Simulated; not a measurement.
# Al₂NH₅: a spread of methods and bases

How do the results and run time of Al₂NH₅ respond when the settings are drawn wide?

Program: an electronic-structure code, Gaussian basis. Level of theory: the settings change from run to run. These are calculated values, not measurements.

### Step 1. The geometry

The structure was relaxed beforehand with PBE0-D4 in a triple-zeta def2 set.

SMILES `[AlH2][NH][AlH2]`, 8 atoms, charge 0, spin multiplicity 1.

Atoms are counted from 1 here; the program's logs count them from 0.

Bond lengths: Al1–N2 1.786 Å, Al1–H4 1.582 Å, Al1–H5 1.585 Å, N2–Al3 1.786 Å, N2–H6 1.014 Å, Al3–H7 1.585 Å, Al3–H8 1.582 Å. Angles: N2–Al1–H4 117.7°, N2–Al1–H5 118.9°, H4–Al1–H5 123.3°, Al1–N2–Al3 129.5°, Al1–N2–H6 115.2°, Al3–N2–H6 115.2°, N2–Al3–H7 118.9°, N2–Al3–H8 117.7°, H7–Al3–H8 123.3°.

Coordinates:

| atom | x (Å) | y (Å) | z (Å) |
| --- | --- | --- | --- |
| Al1 | -1.1426 | 1.0212 | -0.5002 |
| N2 | 0.4473 | 0.4132 | 0.0390 |
| Al3 | 0.9448 | -1.2484 | 0.4631 |
| H4 | -2.3211 | -0.0251 | -0.6417 |
| H5 | -1.3072 | 2.5669 | -0.8121 |
| H6 | 1.1751 | 1.1149 | 0.1154 |
| H7 | 2.4422 | -1.5093 | 0.9140 |
| H8 | -0.1462 | -2.3904 | 0.3668 |

### Step 2. revPBE/def2-TZVP

This run has atoms shaken by 0.08 Å.

The input, in.yaml:

```yaml
crystal:
  periodic: [false, false, false]
  atoms:
    - {symbol: Al, position_ang: [-1.152771, 0.980629, -0.470089]}
    - {symbol: N, position_ang: [0.273904, 0.483223, -0.036136]}
    - {symbol: Al, position_ang: [1.032303, -1.345258, 0.561892]}
    - {symbol: H, position_ang: [-2.338693, 0.058953, -0.599222]}
    - {symbol: H, position_ang: [-1.212858, 2.516264, -0.923608]}
    - {symbol: H, position_ang: [1.130200, 1.219400, 0.178922]}
    - {symbol: H, position_ang: [2.584731, -1.548598, 1.050690]}
    - {symbol: H, position_ang: [-0.083615, -2.411455, 0.455877]}
basis:
  gaussian: {orbitals: def2-TZVP}
hamiltonian: {xc: {name: revPBE}}
```

Launch:

```
> dft run in.yaml --threads 2 --pin off --events-out ev --progress --plain --max-ram 4352MiB
```

Log:

```text
Functional definition: revPBE
  name "revPBE"
  cite "Zhang & Yang, Phys. Rev. Lett. 80, 890 (1998) doi:10.1103/PhysRevLett.80.890"
  cite "Perdew, Burke & Ernzerhof, Phys. Rev. Lett. 77, 3865 (1996) doi:10.1103/PhysRevLett.77.3865"
  parameter kappa = 1.245
  parameter beta = 0.06672455060314922
  exchange = pbe_x(kappa = kappa, mu = beta*pi^2/3)
  correlation = pbe_c(beta = beta)
893 factors; their error is unknown
mean field evaluation 1: about -14747.9708 eV, gradient 8.3e1 eV
mean field evaluation 2: about -14655.7649 eV, gradient 1.6e2 eV
mean field evaluation 4: about -14762.0568 eV, gradient 9.8e0 eV
mean field evaluation 8: about -14762.3205 eV, gradient 1.9e-1 eV
mean field evaluation 16: about -14762.3118 eV, gradient 9.6e-5 eV
mean field -14762.31175611 eV, -542.5049507828 hartree, gradient 1.5e-5 eV, S^2 0.000000; 0 other end points of the search recorded, 0 dependent functions left out
reference -14762.31182178 eV, -542.5049531959 hartree; 19, 19 occupied and 116, 116 virtual orbitals, 893 factors
Total energy: -14762.31182178 eV, -542.5049531959 hartree
```

Run time: 1.2 s. Hardware: 2 threads of Intel Xeon at 2.80GHz, shared host; peak memory 0.35 GiB.

### Step 3. MP2/cc-pVTZ-DK

This run has unrestricted orbitals, coordinates scaled by 0.92, finite nuclei, correlated electrons set to outside_noble_gas.

The input, in.yaml:

```yaml
crystal:
  periodic: [false, false, false]
  atoms:
    - {symbol: Al, position_ang: [-1.051191, 0.939481, -0.460202]}
    - {symbol: N, position_ang: [0.411526, 0.380136, 0.035903]}
    - {symbol: Al, position_ang: [0.869210, -1.148531, 0.426070]}
    - {symbol: H, position_ang: [-2.135448, -0.023092, -0.590365]}
    - {symbol: H, position_ang: [-1.202648, 2.361507, -0.747171]}
    - {symbol: H, position_ang: [1.081060, 1.025727, 0.106124]}
    - {symbol: H, position_ang: [2.246807, -1.388594, 0.840852]}
    - {symbol: H, position_ang: [-0.134492, -2.199166, 0.337454]}
basis:
  gaussian: {orbitals: cc-pVTZ-DK, nuclear_model: gaussian}
magnetization: {spin_polarized: true, initial_magnetization: 0}
hamiltonian: {xc: {name: HF}}
correlation: {method: mp2, electrons: outside_noble_gas}
```

Launched as before.

Log:

```text
Functional definition: HF
  name "HF"
  cite "Fock, Z. Phys. 61, 126 (1930) doi:10.1007/BF01340294"
  parent pbe
  exchange = exact_x
  correlation = 0
976 factors; integrals over basis functions are off by at most 1.1e-3 eV
mean field evaluation 1: about -14748.0989 eV, gradient 3.2e1 eV
mean field evaluation 2: about -14748.1162 eV, gradient 3.2e1 eV
mean field evaluation 4: about -14752.2864 eV, gradient 2.1e0 eV
mean field evaluation 8: about -14752.3242 eV, gradient 7.9e-4 eV
mean field -14752.32423847 eV, -542.1379162793 hartree, gradient 2.1e-6 eV, S^2 0.000000; 0 other end points of the search recorded, 0 dependent functions left out
11 core orbitals not correlated: weight in the atoms' cores, before any rotation towards them, 1.000 or more for the frozen orbitals, at most 0.000 for the correlated occupied ones
reference -14752.32423847 eV, -542.1379162793 hartree; 8, 8 occupied and 149, 149 virtual orbitals, 976 factors
second order -10.22794679 eV of doubles, -0.00000000 eV of singles
Total energy: -14762.55218526 eV, -542.5137863911 hartree
Relativity: scalar
```

Run time: 2 s. Hardware: 2 threads of Intel Xeon at 2.80GHz, shared host; peak memory 0.35 GiB.

⟨S²⟩ 0.000.

### Step 4. LC-wPBE/def2-TZVP

This run has charge -1, multiplicity 2, coordinates scaled by 1.05, the search for lower states set to full.

The input, in.yaml:

```yaml
crystal:
  periodic: [false, false, false]
  atoms:
    - {symbol: Al, position_ang: [-1.199729, 1.072233, -0.525230]}
    - {symbol: N, position_ang: [0.469676, 0.433850, 0.040976]}
    - {symbol: Al, position_ang: [0.992033, -1.310823, 0.486276]}
    - {symbol: H, position_ang: [-2.437196, -0.026355, -0.673787]}
    - {symbol: H, position_ang: [-1.372587, 2.695198, -0.852749]}
    - {symbol: H, position_ang: [1.233818, 1.170666, 0.121120]}
    - {symbol: H, position_ang: [2.564290, -1.584808, 0.959668]}
    - {symbol: H, position_ang: [-0.153497, -2.509917, 0.385137]}
basis:
  gaussian: {orbitals: def2-TZVP}
total_charge: -1
magnetization: {spin_polarized: true, initial_magnetization: 1}
hamiltonian: {xc: {name: LC-wPBE}}
scf: {lower_state_search: full}
output: {forces: true}
```

Same command.

Log:

```text
Functional definition: LC-wPBE
  name "LC-wPBE"
  cite "Vydrov & Scuseria, J. Chem. Phys. 125, 234109 (2006) doi:10.1063/1.2409292"
  cite "Heyd & Scuseria, J. Chem. Phys. 120, 7274 (2004) doi:10.1063/1.1668634"
  cite "Ernzerhof & Perdew, J. Chem. Phys. 109, 3313 (1998) doi:10.1063/1.476928"
  cite "Perdew, Burke & Ernzerhof, Phys. Rev. Lett. 77, 3865 (1996) doi:10.1103/PhysRevLett.77.3865"
  parent pbe
  parameter omega = 0.4/bohr
  exchange = pbe_x_sr(omega) + exact_x_lr(omega)
  correlation = pbe_c
893 factors; their error is unknown
367 factors; integrals over basis functions are off by at most 2.6e-5 eV
mean field evaluation 1: about -14757.9256 eV, gradient 2.0e1 eV
mean field evaluation 2: about -14757.8287 eV, gradient 2.3e1 eV
mean field evaluation 4: about -14760.0878 eV, gradient 8.9e-1 eV
mean field evaluation 8: about -14760.1124 eV, gradient 8.4e-2 eV
mean field evaluation 16: about -14760.1025 eV, gradient 5.1e-2 eV
mean field evaluation 32: about -14761.1998 eV, gradient 1.1e-5 eV
mean field evaluation 64: about -14761.2045 eV, gradient 1.2e-1 eV
mean field evaluation 96: about -14760.1089 eV, gradient 2.6e-1 eV
mean field -14761.19980704 eV, -542.4640874083 hartree, gradient 1.1e-5 eV, S^2 0.765356; 6 other end points of the search recorded, 0 dependent functions left out
the calculation of the forces begins
reference -14761.19980705 eV, -542.4640874086 hartree; 20, 19 occupied and 115, 116 virtual orbitals, 893 factors
Total energy: -14761.19980705 eV, -542.4640874086 hartree
Atom 0 at    -1.199729     1.072233    -0.525230 Å, force    -0.329364     0.232077    -0.130575 eV/Å
Atom 1 at     0.469676     0.433850     0.040976 Å, force     1.733236    -0.883375     0.625727 eV/Å
Atom 2 at     0.992033    -1.310823     0.486276 Å, force    -0.625627     1.817211    -0.484737 eV/Å
Atom 3 at    -2.437196    -0.026355    -0.673787 Å, force     0.559192     0.432203     0.078187 eV/Å
Atom 4 at    -1.372587     2.695198    -0.852749 Å, force     0.139263    -0.668463     0.153831 eV/Å
Atom 5 at     1.233818     1.170666     0.121120 Å, force    -1.480374    -1.442522    -0.153568 eV/Å
Atom 6 at     2.564290    -1.584808     0.959668 Å, force    -0.747685     0.011236    -0.204333 eV/Å
Atom 7 at    -0.153497    -2.509917     0.385137 Å, force     0.751358     0.501633     0.115466 eV/Å
Dipole moment:     0.975108    -0.545856     0.360634 e Å
```

It took 16 s on 2 threads of Intel Xeon at 2.80GHz, shared host; peak memory 0.36 GiB.

Largest force 2.073 eV/Å, ⟨S²⟩ 0.765.

### Step 5. wB97X/aug-cc-pVTZ

Set apart from the defaults: relativity set to scalar, the search for lower states set to light.

The input, in.yaml:

```yaml
crystal:
  periodic: [false, false, false]
  atoms:
    - {symbol: Al, position_ang: [-1.142599, 1.021175, -0.500219]}
    - {symbol: N, position_ang: [0.447310, 0.413191, 0.039025]}
    - {symbol: Al, position_ang: [0.944793, -1.248403, 0.463120]}
    - {symbol: H, position_ang: [-2.321139, -0.025100, -0.641702]}
    - {symbol: H, position_ang: [-1.307226, 2.566855, -0.812142]}
    - {symbol: H, position_ang: [1.175065, 1.114920, 0.115352]}
    - {symbol: H, position_ang: [2.442181, -1.509341, 0.913970]}
    - {symbol: H, position_ang: [-0.146187, -2.390397, 0.366797]}
basis:
  gaussian: {orbitals: aug-cc-pVTZ}
hamiltonian: {xc: {name: wB97X}, pseudopotentials: {relativity: scalar}}
scf: {lower_state_search: light}
```

Same command.

Log:

```text
Functional definition: wB97X
  name "wB97X"
  cite "Chai & Head-Gordon, J. Chem. Phys. 128, 084106 (2008) doi:10.1063/1.2834918"
  cite "Becke, J. Chem. Phys. 107, 8554 (1997) doi:10.1063/1.475007"
  parameter omega = 0.3/bohr
  parameter cx = 0.157706
  parameter cx1 = 0.726479
  parameter cx2 = 1.04760
  parameter cx3 = -5.70635
  parameter cx4 = 13.2794
  parameter css1 = -4.33879
  parameter css2 = 18.2308
  parameter css3 = -31.7430
  parameter css4 = 17.2901
  parameter cos1 = 2.37031
  parameter cos2 = -11.3995
  parameter cos3 = 6.58405
  parameter cos4 = -3.78132
  # The coefficients of nought are those of the uniform gas.
  exchange = spin_sum(e_x_unif_sr(omega)*poly(b97_u_x, 1 - cx, cx1, cx2, cx3, cx4)) + cx*exact_x_sr(omega)
      + exact_x_lr(omega)
  correlation = spin_sum(e_c_pw_same_spin*poly(b97_u_same, 1, css1, css2, css3, css4))
      + integral(e_c_pw_opposite_spin*poly(b97_u_opposite, 1, cos1, cos2, cos3, cos4))
1229 factors; their error is unknown
501 factors; integrals over basis functions are off by at most 4.1e-5 eV
mean field evaluation 1: about -14780.9770 eV, gradient 6.5e1 eV
mean field evaluation 2: about -14776.4703 eV, gradient 7.5e1 eV
mean field evaluation 4: about -14789.1197 eV, gradient 6.1e-1 eV
mean field evaluation 8: about -14789.1303 eV, gradient 1.7e-1 eV
mean field evaluation 16: about -14789.1303 eV, gradient 1.3e-5 eV
mean field -14789.13031055 eV, -543.4905144801 hartree, gradient 1.3e-5 eV, S^2 0.000000; 0 other end points of the search recorded, 0 dependent functions left out
reference -14789.13025444 eV, -543.4905124182 hartree; 19, 19 occupied and 242, 242 virtual orbitals, 1229 factors
Total energy: -14789.13025444 eV, -543.4905124182 hartree
Relativity: scalar
```

It took 9.5 s on 2 threads of Intel Xeon at 2.80GHz, shared host; peak memory 0.75 GiB.

### Step 6. B97/6-31++G**

Set apart from the defaults: density fitting with cc-pVTZ-jkfit, finite nuclei.

in.yaml: that of step 5 with these lines changed.

```diff
@@ -12,4 +12,3 @@
 basis:
-  gaussian: {orbitals: aug-cc-pVTZ}
-hamiltonian: {xc: {name: wB97X}, pseudopotentials: {relativity: scalar}}
-scf: {lower_state_search: light}
+  gaussian: {orbitals: "6-31++G**", fitting: {mean_field: cc-pVTZ-jkfit}, nuclear_model: gaussian}
+hamiltonian: {xc: {name: B97}}
```

Same command.

Log:

```text
Functional definition: B97
  name "B97"
  cite "Becke, J. Chem. Phys. 107, 8554 (1997) doi:10.1063/1.475007"
  parameter cx = 0.1943
  parameter cx0 = 0.8094
  parameter cx1 = 0.5073
  parameter cx2 = 0.7481
  parameter css0 = 0.1737
  parameter css1 = 2.3487
  parameter css2 = -2.4868
  parameter cos0 = 0.9454
  parameter cos1 = 0.7471
  parameter cos2 = -4.5961
  exchange = spin_sum(e_x_unif_s*poly(b97_u_x, cx0, cx1, cx2)) + cx*exact_x
  correlation = spin_sum(e_c_pw_same_spin*poly(b97_u_same, css0, css1, css2))
      + integral(e_c_pw_opposite_spin*poly(b97_u_opposite, cos0, cos1, cos2))
471 factors; integrals over basis functions are off by at most 1.1e-1 eV
mean field evaluation 1: about -14752.4856 eV, gradient 7.2e1 eV
mean field evaluation 2: about -14715.1240 eV, gradient 1.2e2 eV
mean field evaluation 4: about -14763.3709 eV, gradient 2.2e0 eV
mean field evaluation 8: about -14763.3911 eV, gradient 4.4e-2 eV
mean field -14763.39106309 eV, -542.5446145828 hartree, gradient 3.9e-6 eV, S^2 0.000000; 0 other end points of the search recorded, 0 dependent functions left out
reference -14763.39111464 eV, -542.5446164770 hartree; 19, 19 occupied and 76, 76 virtual orbitals, 471 factors
Total energy: -14763.39111464 eV, -542.5446164770 hartree
```

It took 2.3 s on 2 threads of Intel Xeon at 2.80GHz, shared host; peak memory 0.35 GiB.

(Part 1 of 2 ends here.)
